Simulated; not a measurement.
Q: KI (rock salt, Fm-3m) is relaxed with LDA in a plane-wave PAW code. What lattice parameters of the conventional cell result?

A: a = 6.817 Å.

Q: Is it a metal or does it have a gap at this level?

A: A gap of 3.87 eV, direct.

Measured, for comparison: gap (eV) 6.10 [temperature not stated; as given in arXiv:cond-mat/9809176] against 3.87 (no spin–orbit coupling). The calculation is for a static lattice.

The LDA relaxation kept the symmetry of its start; phonons on a q-mesh show no instability. Scalar-relativistic: spin–orbit coupling is off unless named, which matters more the heavier the elements.

Potentials: the later of the program's two PAW sets.
